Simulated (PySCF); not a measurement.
# C3HN (cyanoacetylene) at BLYP/def2-SVPD

Aim: the vertical singlet–triplet gap of C3HN (cyanoacetylene) at BLYP/def2-SVPD, from 2 runs. 

Program for the calculation: PySCF 2.14.0.

2 further runs of the same task are left out: 2 set aside as unsound or not needed.

**What was measured.**

NIST CCCBDB quotes, for the gas: dipole moment 3.72 D.

How close the calculation comes is told below.

## (1) The system as given

C3HN has 5 atoms, charge 0, and is taken as a singlet. SMILES: `C#CC#N`. The coordinates come from a PBE0-D4/def2-TZVP relaxation.

Bond lengths: C1–C2 1.201 Å, C2–C3 1.369 Å, C3–N4 1.154 Å, C1–H5 1.066 Å. Angles: C1–C2–C3 180.0°, C2–C3–N4 180.0°, C2–C1–H5 179.9°.

## (2) The energy at BLYP/def2-SVPD

File input.py:

```python
# C#CC#N
from pyscf import gto, dft

mol = gto.M(
    atom='''
C       -0.137800       1.253000       0.148800
C       -0.000300       0.068900       0.002100
C        0.157500      -1.280600      -0.165000
N        0.291100      -2.418400      -0.305600
H       -0.260600       2.303500       0.278300
''',
    basis='def2-svpd',
    max_memory=1860,
    verbose=4,
)

ks = dft.RKS(mol)
ks.xc = 'blyp'
ks.grids.level = 5
ks.conv_tol = 1e-10
ks.kernel()
if not ks.converged:
    ks = ks.newton().run(ks.mo_coeff, ks.mo_occ)

etot = ks.e_tot
print('Final energy', etot)
```

Run with:

```
OMP_NUM_THREADS=1 python input.py
```

Log:

```text
PySCF version 2.14.0

[INPUT] num. atoms = 5
[INPUT] num. electrons = 26
[INPUT] charge = 0
[INPUT] spin (= nelec alpha-beta = 2S) = 0
[INPUT] symmetry False subgroup None
[INPUT] Mole.unit = angstrom
[INPUT] Symbol           X                Y                Z      unit          X                Y                Z       unit  Magmom
[INPUT]  1 C     -0.137800000000   1.253000000000   0.148800000000 AA   -0.260404259965   2.367826834080   0.281191247335 Bohr   0.0
[INPUT]  2 C     -0.000300000000   0.068900000000   0.002100000000 AA   -0.000566917837   0.130202129983   0.003968424862 Bohr   0.0
[INPUT]  3 C      0.157500000000  -1.280600000000  -0.165000000000 AA    0.297631864619  -2.419983275118  -0.311804810553 Bohr   0.0
[INPUT]  4 N      0.291100000000  -2.418400000000  -0.305600000000 AA    0.550099274861  -4.570113659648  -0.577500303667 Bohr   0.0
[INPUT]  5 H     -0.260600000000   2.303500000000   0.278300000000 AA   -0.492462628062   4.352984127936   0.525910780466 Bohr   0.0

nuclear repulsion = 77.2500151174695
number of shells = 36
number of NR pGTOs = 130
number of NR cGTOs = 88
basis = def2-svpd
ecp = {}

******** <class 'pyscf.dft.rks.RKS'> ********
method = RKS
initial guess = minao
damping factor = 0
level_shift factor = 0
DIIS = <class 'pyscf.scf.diis.CDIIS'>
diis_start_cycle = 1
diis_space = 8
diis_damp = 0
SCF conv_tol = 1e-10
SCF conv_tol_grad = None
SCF max_cycles = 50
direct_scf = True
direct_scf_tol = 1e-13
XC library pyscf.dft.libxc version 7.0.0
    S. Lehtola, C. Steigemann, M. J.T. Oliveira, and M. A.L. Marques.,  SoftwareX 7, 1–5 (2018)
XC functionals = blyp
    A. D. Becke.,  Phys. Rev. A 38, 3098 (1988)
    C. Lee, W. Yang, and R. G. Parr.,  Phys. Rev. B 37, 785 (1988)
    B. Miehlich, A. Savin, H. Stoll, and H. Preuss.,  Chem. Phys. Lett. 157, 200 (1989)
radial grids:
    Treutler-Ahlrichs [JCP 102, 346 (1995); DOI:10.1063/1.469408] (M4) radial grids

becke partition: Becke, JCP 88, 2547 (1988); DOI:10.1063/1.454033
pruning grids: <function nwchem_prune>
grids dens level: 5
symmetrized grids: False
atomic radii adjust function: <function treutler_atomic_radii_adjust>
small_rho_cutoff = 0
Set gradient conv threshold to 1e-05
Initial guess from minao.
tot grids = 194592
init E= -169.878194397487
  HOMO = -0.327169599542379  LUMO = -0.117212980748988  gap/eV = 5.71321
cycle= 1 E= -169.368974064901  delta_E= 0.509  |g|= 0.415  |ddm|= 25.6
  HOMO = -0.229972453712361  LUMO = -0.0517775159770427  gap/eV = 4.84893
cycle= 2 E= -169.151265310702  delta_E= 0.218  |g|= 1.02  |ddm|= 5.97
  HOMO = -0.260357660137537  LUMO = -0.0756821886764612  gap/eV = 5.02528
cycle= 3 E= -169.384702012928  delta_E= -0.233  |g|= 0.325  |ddm|= 1.74
  HOMO = -0.28409180077679  LUMO = -0.090867068534671  gap/eV = 5.25791
cycle= 4 E= -169.411093123355  delta_E= -0.0264  |g|= 0.0858  |ddm|= 0.871
  HOMO = -0.284811279512461  LUMO = -0.0919714203719269  gap/eV = 5.24744
cycle= 5 E= -169.412382332932  delta_E= -0.00129  |g|= 0.0569  |ddm|= 0.15
  HOMO = -0.283187967648023  LUMO = -0.0906637606107119  gap/eV = 5.23885
cycle= 6 E= -169.413238518831  delta_E= -0.000856  |g|= 0.0121  |ddm|= 0.0733
  HOMO = -0.282636424049127  LUMO = -0.0900396894901948  gap/eV = 5.24082
cycle= 7 E= -169.4132749296  delta_E= -3.64e-05  |g|= 0.002  |ddm|= 0.0271
  HOMO = -0.282797115324063  LUMO = -0.0902238130503561  gap/eV = 5.24019
cycle= 8 E= -169.41327598251  delta_E= -1.05e-06  |g|= 0.000189  |ddm|= 0.00399
  HOMO = -0.282787846856717  LUMO = -0.0902112136795066  gap/eV = 5.24028
cycle= 9 E= -169.413275991297  delta_E= -8.79e-09  |g|= 1.83e-05  |ddm|= 0.000597
  HOMO = -0.282788828290126  LUMO = -0.0902127106457495  gap/eV = 5.24026
cycle= 10 E= -169.413275991381  delta_E= -8.41e-11  |g|= 1.61e-06  |ddm|= 0.000124
  HOMO = -0.282788552576153  LUMO = -0.0902124200553905  gap/eV = 5.24026
Extra cycle  E= -169.413275991377  delta_E= 3.92e-12  |g|= 4.06e-06  |ddm|= 8.8e-06
converged SCF energy = -169.413275991377
Final energy -169.4132759913768
```

Wall time 9.6 s (1 thread of Arm Neoverse V2, shared host); peak memory 0.42 GiB.

## (3) The triplet

File run.py:

```python
from pyscf import gto, dft

molecule = gto.Mole()
molecule.atom = [
    ('C', (-0.137800, 1.253000, 0.148800)),
    ('C', (-0.000300, 0.068900, 0.002100)),
    ('C', (0.157500, -1.280600, -0.165000)),
    ('N', (0.291100, -2.418400, -0.305600)),
    ('H', (-0.260600, 2.303500, 0.278300)),
]
molecule.spin = 2
molecule.verbose = 3
molecule.basis = 'def2-svpd'
molecule.max_memory = 1860
molecule.build()

mf = dft.UKS(molecule)
mf.xc = 'blyp'
mf.conv_tol = 1e-10
mf.grids.level = 5
mf.kernel()
if not mf.converged:
    mf = mf.newton().run(mf.mo_coeff, mf.mo_occ)

etot = mf.e_tot
print('E = %.10f Eh' % etot)
```

Run with:

```
OMP_NUM_THREADS=1 python run.py
```

Log:

```text
WARN: HOMO -0.117212980748989 >= LUMO -0.327169599542379

WARN: HOMO -0.090289318950493 >= LUMO -0.210207582560277

WARN: HOMO -0.0941723692966079 >= LUMO -0.232144649981342

WARN: HOMO -0.118524336664104 >= LUMO -0.26188851141929

WARN: HOMO -0.123406303907569 >= LUMO -0.264650176822498

WARN: HOMO -0.119658189796071 >= LUMO -0.259330318831784

WARN: HOMO -0.12039900613137 >= LUMO -0.259493892394732

WARN: HOMO -0.120405929586817 >= LUMO -0.259289677543522

WARN: HOMO -0.120391009753987 >= LUMO -0.259226040581557

WARN: HOMO -0.120435451663224 >= LUMO -0.259271266824215

WARN: HOMO -0.12042837969106 >= LUMO -0.259265017026601

WARN: HOMO -0.120428775725666 >= LUMO -0.259264232156887

WARN: HOMO -0.120430028797351 >= LUMO -0.259265824265286

WARN: HOMO -0.120429620156303 >= LUMO -0.259265271563139

converged SCF energy = -169.247781820627  <S^2> = 2.0045823  2S+1 = 3.0030533
E = -169.2477818206 Eh
```

It took 21 s on 1 thread of Arm Neoverse V2, shared host; peak memory 0.44 GiB.

## (4) What came out

At BLYP/def2-SVPD:

```
                                        quantity          value
                           singlet: total energy  -169.41328 Eh
                          singlet: dipole moment         3.80 D
                            singlet: HOMO energy       -7.70 eV
                            singlet: LUMO energy       -2.45 eV
                          singlet: HOMO–LUMO gap        5.24 eV
                           triplet: total energy  -169.24778 Eh
                          triplet: dipole moment         3.65 D
     triplet: HOMO energy (highest over α and β)       -3.28 eV
                                   triplet: ⟨S²⟩          2.005
vertical energy of the triplet above the singlet       4.503 eV
```

**Reading.** At this shape the triplet lies 4.50 eV (435 kJ/mol) above the singlet. At BLYP/def2-SVPD: The measured dipole moment is 3.72 D (NIST CCCBDB); the computed value is 0.08 D (2.0 %) too high. Mulliken charges (triplet) run from -1.90 on C1 to +2.40 on C2; in a basis this large or diffuse they mean little.
